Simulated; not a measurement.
**Al2H2 (singlet): one geometry, many settings**

What do other methods and options give for Al2H2 (singlet) at this geometry, and how long do they take?

The runs use an electronic-structure code, Gaussian basis; the settings change from run to run.

11 further runs of the same task are left out: 3 for a known fault of the program, 8 set aside as unsound or not needed.

## 1. What is computed

The geometry is a PBE0/def2-TZVP stationary point (not a proven minimum).

4 atoms, charge 0, spin multiplicity 1.

Atoms are counted from 1 here; the program's logs count them from 0.

Bond lengths: Al1–Al2 2.635 Å, Al1–H3 1.622 Å, Al2–H4 1.622 Å. Angles: Al2–Al1–H3 120.2°, Al1–Al2–H4 120.2°.

## 2. CCSD(T) on RHF/def2-SVPD

Input file in.yaml:

```yaml
crystal:
  periodic: [false, false, false]
  atoms:
    - {symbol: Al, position_ang: [0.000000, -0.153504, 1.308389]}
    - {symbol: Al, position_ang: [0.000000, 0.153504, -1.308389]}
    - {symbol: H, position_ang: [0.000000, 1.143898, 2.282516]}
    - {symbol: H, position_ang: [0.000000, -1.143898, -2.282516]}
basis:
  gaussian: {orbitals: def2-SVPD}
magnetization: {spin_polarized: false}
correlation: {method: ccsd_t, electrons: valence}
```

On the command line:

```sh
$ dft run in.yaml --threads 1 --pin off --events-out ev --progress --plain --max-ram 2393MiB
```

The program printed, shortened:

```text
Functional definition: HF
  name "HF"
  cite "Fock, Z. Phys. 61, 126 (1930) doi:10.1007/BF01340294"
  parent pbe
[...]
582 factors; integrals over basis functions are off by at most 1.1e-3 eV
[...]
mean field -13190.91423316 eV, -484.7571569457 hartree, gradient 1.3e-6 eV, S^2 0.000000; 1 other end points of the search recorded, 0 dependent functions left out; unrestricted orbitals would lower it
determinant -13190.91423316 eV, -484.7571569457 hartree, with singles and doubles -13195.29287871 eV, -484.9180692017 hartree
determinant -13187.77344068 eV, -484.6417349511 hartree, with singles and doubles -13192.35173788 eV, -484.8099842700 hartree
10 core orbitals not correlated: weight in the atoms' cores, before any rotation towards them, 1.000 or more for the frozen orbitals, at most 0.000 for the correlated occupied ones
reference -13190.91423316 eV, -484.7571569457 hartree; 4, 4 occupied and 50, 50 virtual orbitals, 582 factors
second order -3.28462814 eV of doubles, -0.00000000 eV of singles
cycle   1  -4.33205920 eV  change   -9.8e-2 eV  update   2.1e-2
[...]
cycle   9  -4.33837462 eV  change    8.7e-7 eV  update   7.8e-6
perturbative correction -0.16445582 eV, -0.0060436398 hartree
Total energy: -13195.41706359 eV, -484.9226329119 hartree
```

Wall time 2.8 s (1 thread of Intel Xeon at 2.50GHz, shared host).

From the report: correlation -4.5028 eV; T1 0.025; largest double amplitude 0.19.

## 3. BCCD on RHF/6-31G*

Edit in.yaml of step 2 so:

```diff
@@ -8,4 +8,6 @@
 basis:
-  gaussian: {orbitals: def2-SVPD}
+  gaussian: {orbitals: "6-31G*"}
 magnetization: {spin_polarized: false}
-correlation: {method: ccsd_t, electrons: valence}
+correlation: {method: bccd, electrons: outside_noble_gas}
+accuracy: high
+output: {forces: true}
```

The command is unchanged.

The program printed, shortened:

```text
Functional definition: HF
  name "HF"
  cite "Fock, Z. Phys. 61, 126 (1930) doi:10.1007/BF01340294"
  parent pbe
[...]
790 factors; integrals over basis functions are off by at most 2.8e-9 eV
[...]
mean field -13194.40460485 eV, -484.8854257396 hartree, gradient 3.5e-8 eV, S^2 0.000000; 1 other end points of the search recorded, 0 dependent functions left out; unrestricted orbitals would lower it
determinant -13194.40460485 eV, -484.8854257396 hartree, with singles and doubles -13198.00852098 eV, -485.0178672146 hartree
determinant -13191.18160751 eV, -484.7669827721 hartree, with singles and doubles -13195.08888539 eV, -484.9105725857 hartree
10 core orbitals not correlated: weight in the atoms' cores, before any rotation towards them, 1.000 or more for the frozen orbitals, at most 0.000 for the correlated occupied ones
reference -13194.40460485 eV, -484.8854257396 hartree; 4, 4 occupied and 28, 28 virtual orbitals, 790 factors
second order -2.64291479 eV of doubles, -0.00000000 eV of singles
cycle   1  -3.59580230 eV  change    8.1e-3 eV  update   7.8e-3
[...]
cycle  22  -3.59001607 eV  change   1.5e-10 eV  update  3.3e-10
[...]
Total energy: -13197.99462092 eV, -485.0173563968 hartree
Atom 0 at     0.000000    -0.153504     1.308389 Å, force    -0.000000    -0.094964    -0.033070 eV/Å
Atom 1 at     0.000000     0.153504    -1.308389 Å, force     0.000000     0.094964     0.033070 eV/Å
Atom 2 at     0.000000     1.143898     2.282516 Å, force     0.000000     0.091648     0.069816 eV/Å
Atom 3 at     0.000000    -1.143898    -2.282516 Å, force    -0.000000    -0.091648    -0.069816 eV/Å
Dipole moment:    -0.000000     0.000000    -0.000000 e Å
```

Wall time 6 s (1 thread of Intel Xeon at 2.50GHz, shared host).

From the report: correlation -3.5900 eV; largest double amplitude 0.22.

## 4. BCCD(T) on RHF/6-31G

Edit in.yaml of step 3 so:

```diff
@@ -8,6 +8,5 @@
 basis:
-  gaussian: {orbitals: "6-31G*"}
+  gaussian: {orbitals: 6-31G, point_charges: [{charge: 0.50, position_ang: [4.419, 0.485, -0.396]}]}
 magnetization: {spin_polarized: false}
-correlation: {method: bccd, electrons: outside_noble_gas}
-accuracy: high
-output: {forces: true}
+correlation: {method: bccd_t, electrons: all, diis_vectors: 4}
+scf: {lower_state_search: off}
```

The command is unchanged.

The program printed, shortened:

```text
Functional definition: HF
  name "HF"
  cite "Fock, Z. Phys. 61, 126 (1930) doi:10.1007/BF01340294"
  parent pbe
[...]
340 factors; integrals over basis functions are off by at most 1.5e-4 eV
[...]
mean field -13193.59599852 eV, -484.8557100050 hartree, gradient 3.4e-6 eV, S^2 0.000000; 0 other end points of the search recorded, 0 dependent functions left out
reference -13193.59599852 eV, -484.8557100050 hartree; 14, 14 occupied and 16, 16 virtual orbitals, 340 factors
second order -2.02567175 eV of doubles, -0.00000000 eV of singles
cycle   1  -2.53249248 eV  change   -5.1e-1 eV  update   9.3e-2
[...]
cycle  10  -2.86419481 eV  change   -2.5e-6 eV  update   2.4e-5
perturbative correction -0.08523902 eV, -0.0031324762 hartree
Total energy: -13196.54543235 eV, -484.9640996992 hartree
Checks for a lower state left out: stability, starts, cluster_reference, orbital_swaps, neighbouring_geometries, increment
```

Wall time 1.1 s (1 thread of Intel Xeon at 2.50GHz, shared host).

From the report: correlation -2.9494 eV; largest double amplitude 0.23.

## 5. CCSD on RHF/aug-cc-pVDZ

Input file in.yaml:

```yaml
crystal:
  periodic: [false, false, false]
  atoms:
    - {symbol: Al, position_ang: [0.000000, -0.153504, 1.308389]}
    - {symbol: Al, position_ang: [0.000000, 0.153504, -1.308389]}
    - {symbol: H, position_ang: [0.000000, 1.143898, 2.282516]}
    - {symbol: H, position_ang: [0.000000, -1.143898, -2.282516]}
basis:
  gaussian: {orbitals: aug-cc-pVDZ}
magnetization: {spin_polarized: false}
correlation: {method: ccsd, electrons: outside_noble_gas, diis_vectors: 1}
scf: {lower_state_search: light}
output: {forces: true}
```

Launched as before.

The program printed, shortened:

```text
Functional definition: HF
  name "HF"
  cite "Fock, Z. Phys. 61, 126 (1930) doi:10.1007/BF01340294"
  parent pbe
[...]
712 factors; integrals over basis functions are off by at most 5.1e-4 eV
[...]
mean field -13195.25686517 eV, -484.9167457285 hartree, gradient 1.3e-6 eV, S^2 0.000000; 4 other end points of the search recorded, 0 dependent functions left out; unrestricted orbitals would lower it
determinant -13195.25686517 eV, -484.9167457285 hartree, with singles and doubles -13199.68287359 eV, -485.0793985379 hartree
determinant -13192.10135121 eV, -484.8007827294 hartree, with singles and doubles -13196.74712132 eV, -484.9715116322 hartree
determinant -13179.98158638 eV, -484.3553895872 hartree, with no singles and doubles
determinant -13195.25686517 eV, -484.9167457285 hartree, with singles and doubles -13199.65276150 eV, -485.0782919391 hartree
[...]
10 core orbitals not correlated: weight in the atoms' cores, before any rotation towards them, 1.000 or more for the frozen orbitals, at most 0.000 for the correlated occupied ones
reference -13195.25686517 eV, -484.9167457285 hartree; 4, 4 occupied and 58, 58 virtual orbitals, 712 factors
second order -3.31358292 eV of doubles, -0.00000000 eV of singles
cycle   1  -4.39555820 eV  change    3.4e-4 eV  update   1.2e-3
[...]
cycle  16  -4.39535271 eV  change   -6.1e-7 eV  update   1.2e-6
[...]
Total energy: -13199.65221788 eV, -485.0782719614 hartree
Atom 0 at     0.000000    -0.153504     1.308389 Å, force    -0.000000    -0.068230     0.190895 eV/Å
Atom 1 at     0.000000     0.153504    -1.308389 Å, force     0.000000     0.068230    -0.190895 eV/Å
Atom 2 at     0.000000     1.143898     2.282516 Å, force     0.000000     0.041591     0.030565 eV/Å
Atom 3 at     0.000000    -1.143898    -2.282516 Å, force    -0.000000    -0.041591    -0.030565 eV/Å
Dipole moment:    -0.000000     0.000000    -0.000000 e Å
```

Run time: 11 s. Hardware: 1 thread of Intel Xeon at 2.50GHz, shared host.

From the report: correlation -4.3954 eV; T1 0.024; largest double amplitude 0.17.

## 6. CASSCF(2,7)/STO-3G

Edit in.yaml of step 5 so:

```diff
@@ -8,6 +8,4 @@
 basis:
-  gaussian: {orbitals: aug-cc-pVDZ}
-magnetization: {spin_polarized: false}
-correlation: {method: ccsd, electrons: outside_noble_gas, diis_vectors: 1}
-scf: {lower_state_search: light}
+  gaussian: {orbitals: STO-3G}
+correlation: {active_space: {window: {electrons: 2, orbitals: 7}, states: [{multiplicity: 1, weights: [1, 0.5, 0.5, 1]}]}}
 output: {forces: true}
```

Same command.

The program printed, shortened:

```text
Functional definition: HF
  name "HF"
  cite "Fock, Z. Phys. 61, 126 (1930) doi:10.1007/BF01340294"
  parent pbe
[...]
325 factors; integrals over basis functions are off by at most 2.6e-8 eV
[...]
mean field -13034.72260877 eV, -479.0172206200 hartree, gradient 2.2e-6 eV, S^2 0.000000; 0 other end points of the search recorded, 0 dependent functions left out
reference -13034.72260877 eV, -479.0172206200 hartree; 14, 14 occupied and 6, 6 virtual orbitals, 325 factors
state -13035.38088260 eV, -479.0414117369 hartree
state -13031.38802860 eV, -478.8946770592 hartree
state -13030.01105061 eV, -478.8440740514 hartree
state -13029.21291160 eV, -478.8147429836 hartree
[...]
Total energy: -13031.76444460 eV, -478.9085100919 hartree
Atom 0 at     0.000000    -0.153504     1.308389 Å, force     0.000000     1.479849    -0.489478 eV/Å
Atom 1 at     0.000000     0.153504    -1.308389 Å, force    -0.000000    -1.479849     0.489478 eV/Å
Atom 2 at     0.000000     1.143898     2.282516 Å, force    -0.000000    -1.413468    -1.193448 eV/Å
Atom 3 at     0.000000    -1.143898    -2.282516 Å, force     0.000000     1.413468     1.193448 eV/Å
Dipole moment:     0.000000     0.000000    -0.000000 e Å
```

Run time: 0.82 s. Hardware: 1 thread of Intel Xeon at 2.50GHz, shared host.

From the report: 49 determinants; active occupations (of the averaged states) 1.18, 0.46, 0.22, 0.12, 0.02, 0.00, 0.00.

## 7. MRCISD+Q(4,8)/6-31G

Input file in.yaml:

```yaml
crystal:
  periodic: [false, false, false]
  atoms:
    - {symbol: Al, position_ang: [0.000000, -0.153504, 1.308389]}
    - {symbol: Al, position_ang: [0.000000, 0.153504, -1.308389]}
    - {symbol: H, position_ang: [0.000000, 1.143898, 2.282516]}
    - {symbol: H, position_ang: [0.000000, -1.143898, -2.282516]}
basis:
  gaussian: {orbitals: 6-31G}
correlation: {method: fic_mrcisd_q, electrons: outside_noble_gas, active_space: {window: {electrons: 4, orbitals: 8}, states: [{multiplicity: 1, weights: [1, 1, 1, 0.5]}, {multiplicity: 3, weights: [1]}]}}
scf: {lower_state_search: light}
```

Same command.

The program printed, shortened:

```text
Functional definition: HF
  name "HF"
  cite "Fock, Z. Phys. 61, 126 (1930) doi:10.1007/BF01340294"
  parent pbe
[...]
611 factors; integrals over basis functions are off by at most 1.9e-7 eV
[...]
mean field -13193.70112033 eV, -484.8595731604 hartree, gradient 2.0e-6 eV, S^2 0.000000; 0 other end points of the search recorded, 0 dependent functions left out; unrestricted orbitals would lower it
reference -13193.70112033 eV, -484.8595731604 hartree; 14, 14 occupied and 16, 16 virtual orbitals, 611 factors
state -13194.90588112 eV, -484.9038473028 hartree
state -13193.51349910 eV, -484.8526782073 hartree
state -13192.45467153 eV, -484.8137670119 hartree
state -13192.14034725 eV, -484.8022158075 hartree
contracted CI cycle   1: correlation 0.00000000 eV, 0.0000000000 hartree, residual 7.31e0 eV
contracted CI cycle   2: correlation -1.43374605 eV, -0.0526891957 hartree, residual 1.41e0 eV
[...]
state -13194.23658448 eV, -484.8792511049 hartree
contracted CI cycle   1: correlation 0.00000000 eV, 0.0000000000 hartree, residual 7.27e0 eV
contracted CI cycle   2: correlation -1.44883026 eV, -0.0532435301 hartree, residual 1.40e0 eV
contracted CI cycle   3: correlation -1.52441231 eV, -0.0560211190 hartree, residual 4.29e-1 eV
contracted CI cycle   4: correlation -1.53051294 eV, -0.0562453133 hartree, residual 1.18e-1 eV
contracted CI cycle   5: correlation -1.53101464 eV, -0.0562637503 hartree, residual 4.30e-2 eV
contracted CI cycle   6: correlation -1.53108129 eV, -0.0562661997 hartree, residual 1.61e-2 eV
contracted CI cycle   7: correlation -1.53109152 eV, -0.0562665757 hartree, residual 5.42e-3 eV
contracted CI cycle   8: correlation -1.53109265 eV, -0.0562666171 hartree, residual 1.76e-3 eV
contracted CI cycle   9: correlation -1.53109277 eV, -0.0562666214 hartree, residual 5.87e-4 eV
state -13194.23658448 eV, -484.8792511049 hartree; corrected -13195.85962308 eV, -484.9388966734 hartree
Total energy: -13195.27888437 eV, -484.9175549194 hartree
```

Wall time 17 s (1 thread of Intel Xeon at 2.50GHz, shared host).

From the report: 208 determinants; active occupations (of the averaged states) 1.90, 0.97, 0.76, 0.20, 0.13, 0.02, 0.01, 0.00.

## 8. HF/def2-SVP

Input file in.yaml:

```yaml
crystal:
  periodic: [false, false, false]
  atoms:
    - {symbol: Al, position_ang: [0.000000, -0.153504, 1.308389]}
    - {symbol: Al, position_ang: [0.000000, 0.153504, -1.308389]}
    - {symbol: H, position_ang: [0.000000, 1.143898, 2.282516]}
    - {symbol: H, position_ang: [0.000000, -1.143898, -2.282516]}
basis:
  gaussian: {orbitals: def2-SVP}
magnetization: {spin_polarized: true, initial_magnetization: 0}
hamiltonian: {xc: hf}
output: {forces: true, orbitals: {seedname: orbitals}}
```

Launched as before.

The program printed, shortened:

```text
Functional definition: HF
  name "HF"
  cite "Fock, Z. Phys. 61, 126 (1930) doi:10.1007/BF01340294"
  parent pbe
[...]
422 factors; integrals over basis functions are off by at most 1.1e-3 eV
[...]
mean field -13191.21458896 eV, -484.7681948178 hartree, gradient 7.0e-6 eV, S^2 0.721916; 7 other end points of the search recorded, 0 dependent functions left out
[...]
reference -13191.21458896 eV, -484.7681948178 hartree; 14, 14 occupied and 32, 32 virtual orbitals, 422 factors
Total energy: -13191.21458896 eV, -484.7681948178 hartree
Atom 0 at     0.000000    -0.153504     1.308389 Å, force     0.000000     0.182974     0.320528 eV/Å
Atom 1 at     0.000000     0.153504    -1.308389 Å, force    -0.000000    -0.182974    -0.320528 eV/Å
Atom 2 at     0.000000     1.143898     2.282516 Å, force    -0.000000    -0.203093    -0.152951 eV/Å
Atom 3 at     0.000000    -1.143898    -2.282516 Å, force     0.000000     0.203093     0.152951 eV/Å
Dipole moment:    -0.000000    -0.000000    -0.000000 e Å
```

Run time: 3 s. Hardware: 1 thread of Intel Xeon at 2.50GHz, shared host.

From the report: ⟨S²⟩ of the determinant 0.722 (pure singlet: 0.00). The determinant is far from a pure spin state, so its energy mixes those of several spin states (harmless only where they are near-degenerate, as at dissociation).

## 9. CCSDTQ on RHF/STO-3G

Edit in.yaml of step 8 so:

```diff
@@ -8,5 +8,5 @@
 basis:
-  gaussian: {orbitals: def2-SVP}
-magnetization: {spin_polarized: true, initial_magnetization: 0}
-hamiltonian: {xc: hf}
-output: {forces: true, orbitals: {seedname: orbitals}}
+  gaussian: {orbitals: STO-3G}
+magnetization: {spin_polarized: false}
+correlation: {method: ccsdtq, electrons: outside_noble_gas}
+accuracy: high
```

The command is unchanged.

The program printed, shortened:

```text
Functional definition: HF
  name "HF"
  cite "Fock, Z. Phys. 61, 126 (1930) doi:10.1007/BF01340294"
  parent pbe
[...]
331 factors; integrals over basis functions are off by at most 9.6e-9 eV
[...]
mean field -13034.72260878 eV, -479.0172206202 hartree, gradient 1.3e-8 eV, S^2 0.000000; 0 other end points of the search recorded, 0 dependent functions left out; unrestricted orbitals would lower it
10 core orbitals not correlated: weight in the atoms' cores, before any rotation towards them, 1.000 or more for the frozen orbitals, at most 0.000 for the correlated occupied ones
reference -13034.72260878 eV, -479.0172206202 hartree; 4, 4 occupied and 6, 6 virtual orbitals, 331 factors
second order -1.56258527 eV of doubles, -0.00000000 eV of singles
cycle   1  -2.07727336 eV  change   -5.1e-1 eV  update   9.0e-2
[...]
cycle  28  -2.55700017 eV  change  -3.2e-10 eV  update  3.0e-10
Total energy: -13037.27960895 eV, -479.1111886433 hartree
```

It took 4.4 s on 1 thread of Intel Xeon at 2.50GHz, shared host.

From the report: correlation -2.5570 eV; T1 0.024; largest double amplitude 0.24.

## 10. CCSDT(Q)/B on UHF/def2-SVP

Edit in.yaml of step 9 so:

```diff
@@ -8,5 +8,4 @@
 basis:
-  gaussian: {orbitals: STO-3G}
-magnetization: {spin_polarized: false}
-correlation: {method: ccsdtq, electrons: outside_noble_gas}
-accuracy: high
+  gaussian: {orbitals: def2-SVP}
+magnetization: {spin_polarized: true, initial_magnetization: 0}
+correlation: {method: ccsdt_q_b, electrons: outside_noble_gas}
```

The command is unchanged.

The program printed, shortened:

```text
Functional definition: HF
  name "HF"
  cite "Fock, Z. Phys. 61, 126 (1930) doi:10.1007/BF01340294"
  parent pbe
[...]
744 factors; integrals over basis functions are off by at most 1.6e-7 eV
[...]
mean field -13191.21460820 eV, -484.7681955248 hartree, gradient 2.2e-6 eV, S^2 0.721919; 17 other end points of the search recorded, 0 dependent functions left out
determinant -13191.21460820 eV, -484.7681955248 hartree, with singles and doubles -13194.83932821 eV, -484.9014015284 hartree
determinant -13190.30544091 eV, -484.7347842434 hartree, with singles and doubles -13193.92168187 eV, -484.8676786474 hartree
determinant -13188.78485356 eV, -484.6789036890 hartree, with singles and doubles -13193.40336926 eV, -484.8486310101 hartree
determinant -13187.98889371 eV, -484.6496527040 hartree, with singles and doubles -13191.53399516 eV, -484.7799327791 hartree
determinant -13187.76507553 eV, -484.6414275375 hartree, with singles and doubles -13191.99940258 eV, -484.7970361864 hartree
determinant -13190.84034114 eV, -484.7544414642 hartree, with singles and doubles -13194.93105352 eV, -484.9047723712 hartree
10 core orbitals not correlated: weight in the atoms' cores, before any rotation towards them, 1.000 or more for the frozen orbitals, at most 0.000 for the correlated occupied ones
reference -13191.21460820 eV, -484.7681955248 hartree; 4, 4 occupied and 32, 32 virtual orbitals, 744 factors
second order -2.54999931 eV of doubles, -0.00000000 eV of singles
cycle   1  -3.13340137 eV  change   -5.8e-1 eV  update   8.7e-2
[...]
cycle  24  -3.89118602 eV  change   -1.5e-7 eV  update   2.2e-7
perturbative correction -0.01455462 eV, -0.0005348726 hartree
Total energy: -13195.12034884 eV, -484.9117288462 hartree
```

Run time: 31 s. Hardware: 1 thread of Intel Xeon at 2.50GHz, shared host.

From the report: ⟨S²⟩ of the determinant 0.722 (pure singlet: 0.00); correlation -3.9057 eV; T1 0.126; largest double amplitude 0.34. The determinant is far from a pure spin state, so its energy mixes those of several spin states (harmless only where they are near-degenerate, as at dissociation).

## 11. The runs in one table

| level | correlated | functions | energy (eV) | time |
| --- | --- | --- | --- | --- |
| CCSD(T) on RHF/def2-SVPD | valence | 64 | -13195.4171 | 2.8 s |
| BCCD on RHF/6-31G* | outside noble gas | 42 | -13197.9946 | 6 s |
| BCCD(T) on RHF/6-31G (beside a point charge) | all | 30 | -13196.5454 | 1.1 s |
| CCSD on RHF/aug-cc-pVDZ | outside noble gas | 72 | -13199.6522 | 11 s |
| CASSCF(2,7)/STO-3G (mean of several states) |  | 20 | -13031.7644 | 0.82 s |
| MRCISD+Q(4,8)/6-31G (mean of several states) | outside noble gas | 30 | -13195.2789 | 17 s |
| HF/def2-SVP |  | 46 | -13191.2146 | 3 s |
| CCSDTQ on RHF/STO-3G | outside noble gas | 20 | -13037.2796 | 4.4 s |
| CCSDT(Q)/B on UHF/def2-SVP | outside noble gas | 46 | -13195.1203 | 31 s |

## 12. Outcome

```
quantity                                                value
    runs                                                    9
quickest  CASSCF(2,7)/STO-3G (mean of several states), 0.82 s
 slowest                     CCSDT(Q)/B on UHF/def2-SVP, 31 s
```

What this shows: Total energies in different bases, with other cores or another treatment of relativity can't be set against each other. CCSDT(Q)/B on UHF/def2-SVP took 38 times as long as CASSCF(2,7)/STO-3G (mean of several states); the jobs differ in more than the method.
